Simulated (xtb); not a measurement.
# CH6Si (methylsilane): GFN2-xTB

Aim: the vertical ionisation energy of CH6Si (methylsilane) at GFN2-xTB, from 2 runs. 

The results are computed with xtb 6.7.1 later snapshot.

7 further runs of the same task are left out: 7 set aside as unsound or not needed.

**The experiment to reproduce.**

From NIST CCCBDB, for the gas: dipole moment 0.74 D.

The runs below are set against these values where they give the same quantity.

## (1) The system as given

CH6Si: 8 atoms, total charge 0, spin state singlet. As SMILES, `C[SiH3]`. The coordinates come from a GFN2-xTB relaxation.

Bond lengths: C1–Si2 1.896 Å, C1–H3 1.086 Å, C1–H4 1.087 Å, C1–H5 1.087 Å, Si2–H6 1.465 Å, Si2–H7 1.465 Å, Si2–H8 1.465 Å. Some angles: C1–Si2–H6 109.6°, C1–Si2–H7 109.5°, C1–Si2–H8 109.5°, Si2–C1–H3 111.3°, Si2–C1–H4 111.3°, Si2–C1–H5 111.3°, H6–Si2–H7 109.4°, H6–Si2–H8 109.4°, H7–Si2–H8 109.4°, H3–C1–H4 107.6°.

## (2) Energy and gradient at GFN2-xTB

File input.inp:

```
$chrg 0
$spin 0
$end
```

File struc.tmol:

```
$coord
     -0.341794764161      0.451663441047     -1.770559995207  c
      0.316453536830     -0.418442055776      1.641831851597  si
     -2.329257523952      0.218773593448     -2.229215422915  h
      0.734838900822     -0.727695736071     -3.061545294506  h
      0.158604713640      2.406169377225     -2.151661062760  h
     -1.170401875287      1.208271986824      3.316544937763  h
      3.009710106908     -0.075891401165      2.180649461512  h
     -0.378153094799     -3.062849205532      2.073974421777  h
$end
```

Run with:

```
xtb struc.tmol --input input.inp --gfn2 --grad > out.txt
```

Output:

```text
* xtb version 6.7.1
[...]
          :  # basis functions                  20          :
[...]
          :  # electrons                        14          :
[...]
          :  Hamiltonian                  GFN2-xTB          :
[...]
          :  net charge                          0          :
          :  unpaired electrons                  0          :
[...]
   *** convergence criteria satisfied after 11 iterations ***
[...]
         ::                     SUMMARY                     ::
         :::::::::::::::::::::::::::::::::::::::::::::::::::::
         :: total energy              -6.919628738422 Eh    ::
         :: gradient norm              0.000320113908 Eh/a0 ::
         :: HOMO-LUMO gap              6.382940393132 eV    ::
         ::.................................................::
         :: SCC energy                -7.011545552985 Eh    ::
         :: -> isotropic ES            0.012652133584 Eh    ::
         :: -> anisotropic ES          0.004368018777 Eh    ::
         :: -> anisotropic XC          0.005048983637 Eh    ::
         :: -> dispersion             -0.003078170399 Eh    ::
         :: repulsion energy           0.091916814563 Eh    ::
         :: add. restraining           0.000000000000 Eh    ::
         :: total charge               0.000000000000 e     ::
         :::::::::::::::::::::::::::::::::::::::::::::::::::::
[...]
         7        2.0000           -0.4048072             -11.0154 (HOMO)
         8                         -0.1702385              -4.6324 (LUMO)
[...]
     #   Z          covCN         q      C6AA      α(0)
     1   6          3.650    -0.195    24.718     7.141
     2  14          3.629     0.439    99.242    19.112
     3   1          0.925     0.022     2.699     2.569
     4   1          0.925     0.022     2.699     2.569
     5   1          0.925     0.022     2.699     2.569
     6   1          0.918    -0.103     5.686     3.730
     7   1          0.918    -0.103     5.688     3.730
     8   1          0.918    -0.103     5.687     3.730
[...]
     #   Z sym  total        # sym  WBO       # sym  WBO       # sym  WBO
 ---------------------------------------------------------------------------
     1   6      3.977 --     3      0.991     5      0.991     4      0.991
                             2      0.926
     2  14      3.648 --     1      0.926     7      0.900     8      0.900
                             6      0.900
     3   1      1.000 --     1      0.991
     4   1      1.000 --     1      0.991
     5   1      1.000 --     1      0.991
     6   1      0.989 --     2      0.900
     7   1      0.989 --     2      0.900
     8   1      0.989 --     2      0.900
 ---------------------------------------------------------------------------
[...]
molecular dipole:
                 x           y           z       tot (Debye)
 q only:        0.022      -0.030       0.118
   full:       -0.030       0.040      -0.155       0.413
molecular quadrupole (traceless):
[...]
          | TOTAL ENERGY               -6.919628738422 Eh   |
          | GRADIENT NORM               0.000320113908 Eh/α |
          | HOMO-LUMO GAP               6.382940393132 eV   |
           -------------------------------------------------
[...]
```

Standard error:

```text
normal termination of xtb
```

It took 0.017 s on 1 thread of Arm Neoverse V2, shared host.

## (3) The doublet cation

File coord:

```
$coord angs
    -0.1808700     0.2390100    -0.9369400  C
     0.1674600    -0.2214300     0.8688200  Si
    -1.2325900     0.1157700    -1.1796500  H
     0.3888600    -0.3850800    -1.6201000  H
     0.0839300     1.2732900    -1.1386100  H
    -0.6193500     0.6393900     1.7550400  H
     1.5926700    -0.0401600     1.1539500  H
    -0.2001100    -1.6207900     1.0975000  H
$end
```

Run with:

```
xtb coord -c 1 -u 1 --json --grad --gfn 2 > out.txt
```

Output, cut to the lines that bear on the results:

```text
* xtb version 6.7.1
[...]
          :  # basis functions                  20          :
[...]
          :  # electrons                        13          :
[...]
          :  Hamiltonian                  GFN2-xTB          :
[...]
          :  net charge                          1          :
          :  unpaired electrons                  1          :
[...]
   *** convergence criteria satisfied after 18 iterations ***
[...]
         ::                     SUMMARY                     ::
         :::::::::::::::::::::::::::::::::::::::::::::::::::::
         :: total energy              -6.390820180257 Eh    ::
         :: gradient norm              0.028485376960 Eh/a0 ::
         :: HOMO-LUMO gap              6.327115714922 eV    ::
         ::.................................................::
         :: SCC energy                -6.482736994823 Eh    ::
         :: -> isotropic ES            0.119045083576 Eh    ::
         :: -> anisotropic ES         -0.010423402559 Eh    ::
         :: -> anisotropic XC          0.006523192443 Eh    ::
         :: -> dispersion             -0.001927635473 Eh    ::
         :: repulsion energy           0.091916814566 Eh    ::
         :: add. restraining           0.000000000000 Eh    ::
         :: total charge               1.000000000708 e     ::
         :::::::::::::::::::::::::::::::::::::::::::::::::::::
[...]
         7        1.5180           -0.6481673             -17.6375 (HOMO)
         8                         -0.4156501             -11.3104 (LUMO)
[...]
molecular dipole:
                 x           y           z       tot (Debye)
 q only:        0.142      -0.187       0.734
   full:        0.124      -0.164       0.644       1.719
molecular quadrupole (traceless):
[...]
          | TOTAL ENERGY               -6.390820180257 Eh   |
          | GRADIENT NORM               0.028485376960 Eh/α |
          | HOMO-LUMO GAP               6.327115714922 eV   |
           -------------------------------------------------
[...]
```

Standard error:

```text
normal termination of xtb
```

Run time: 0.017 s. Hardware: 1 thread of Arm Neoverse V2, shared host.

## (4) Outcome

At GFN2-xTB:

| quantity | value |
| --- | --- |
| singlet CH6Si: total energy | -6.91963 Eh |
| singlet CH6Si: dipole moment | 0.41 D |
| singlet CH6Si: HOMO energy | -11.02 eV |
| singlet CH6Si: LUMO energy | -4.63 eV |
| singlet CH6Si: HOMO–LUMO gap | 6.38 eV |
| singlet CH6Si: dispersion energy | -8.08 kJ/mol |
| singlet CH6Si: largest force on an atom | 0.013 eV/Å |
| singlet CH6Si: mean polarisability (D4 model) | 45.2 bohr³ |
| doublet cation: total energy | -6.39082 Eh |
| doublet cation: HOMO energy (partly filled) | -17.64 eV |
| doublet cation: LUMO energy | -11.31 eV |
| doublet cation: dispersion energy | -5.06 kJ/mol |
| doublet cation: largest force on an atom | 1.039 eV/Å |
| doublet cation: mean polarisability (D4 model) | 38.3 bohr³ |
| vertical ionisation energy (to the doublet cation) | 14.390 eV |

Removing an electron at fixed nuclei costs 14.39 eV (1388 kJ/mol). No empirical shift is applied, and without it xTB methods put this difference several eV too high. Experiment gives 0.74 D for the dipole moment (NIST CCCBDB), so the computed value is 0.33 D (44 %) too low.
